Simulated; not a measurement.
Zn: computed property card

Zn:
```yaml
crystal:
  lattice:
    - [2.58792, 0.00000, 0.00000]
    - [-1.29396, 2.24121, 0.00000]
    - [0.00000, 0.00000, 4.92787]
  atoms:
    - { symbol: Zn, position: [0.33333, 0.66667, 0.75000] }
    - { symbol: Zn, position: [0.66667, 0.33333, 0.25000] }
```

Space group P6_3/mmc (No. 194), hcp (Mg type); conventional cell a = 2.588 Å, b = 2.588 Å, c = 4.928 Å, α = 90.00°, β = 90.00°, γ = 120.00°.

Method: PBEsol in a plane-wave PAW code. Structure relaxed to zero pressure with the same functional. Other levels are named where they apply.

Cell and energy:

```json
{
  "volume_per_atom": "14.29 Å³",
  "density": "7.60 g/cm³"
}
```

Electronic structure:

```json
{
 "electronic_character": "metallic (no gap)",
 "Density of states at the Fermi level": "0.19 states/eV per atom (mean over ±0.08 eV)"
}
```

Mechanics:

```json
{
  "Elastic constants (relaxed ions, GPa)": "C11 = 213, C12 = 54.9, C13 = 55.8, C33 = 72.9, C44 = 35.3",
  "mechanical_stability": "stable (all eigenvalues of C positive)",
  "hill_bulk_and_shear_moduli": "81.1 and 46.2 GPa",
  "Young's modulus": "117 GPa",
  "Poisson's ratio": "0.26",
  "debye_temperature_from_the_elastic_constants": "336 K"
}
```

Measured values beside these (the calculation is for a static lattice, so differences also hold thermal and zero-point effects unless the basis says static lattice):

```tsv
quantity	measured	PBEsol	basis and source
V (Å³/atom)	14.86	14.29	static lattice; 0 K; as given in K. Lejaeghere, V. Van Speybroeck, G. Van Oost et al., Critical reviews in solid state and materials sciences (2013), arXiv:1204.2733
C11 (GPa)	177	213	0 K or low temperature; 0 K; extrapolated to 0 K; zero-point effects included; as given in Musanna Galib, Okan K. Orhan, Mauricio Ponga, The Journal of Physical Chemistry C (2023), arXiv:2209.08184
C12 (GPa)	34.8	54.9	0 K or low temperature; 0 K; extrapolated to 0 K; zero-point effects included; as given in Musanna Galib, Okan K. Orhan, Mauricio Ponga, The Journal of Physical Chemistry C (2023), arXiv:2209.08184
C13 (GPa)	52.8	55.8	0 K or low temperature; 0 K; extrapolated to 0 K; zero-point effects included; as given in Musanna Galib, Okan K. Orhan, Mauricio Ponga, The Journal of Physical Chemistry C (2023), arXiv:2209.08184
C33 (GPa)	68.5	72.9	0 K or low temperature; 0 K; extrapolated to 0 K; zero-point effects included; as given in Musanna Galib, Okan K. Orhan, Mauricio Ponga, The Journal of Physical Chemistry C (2023), arXiv:2209.08184
C44 (GPa)	45.9	35.3	0 K or low temperature; 0 K; extrapolated to 0 K; zero-point effects included; as given in Musanna Galib, Okan K. Orhan, Mauricio Ponga, The Journal of Physical Chemistry C (2023), arXiv:2209.08184
```

The cell keeps a stress of up to 0.3 GPa. Symmetry was held in the PBEsol relaxation. As this level gives no gap, shear constants depend on the k-mesh and smearing (Fermi–Dirac, 0.1 eV here). Axis ratios of metals converge slowly with the k-mesh, so a and c are less sure than the volume. On the denser mesh and wider smearing of the elastic run this cell carries a stress of 0.7 GPa.

Potentials: the later of the program's two PAW sets.
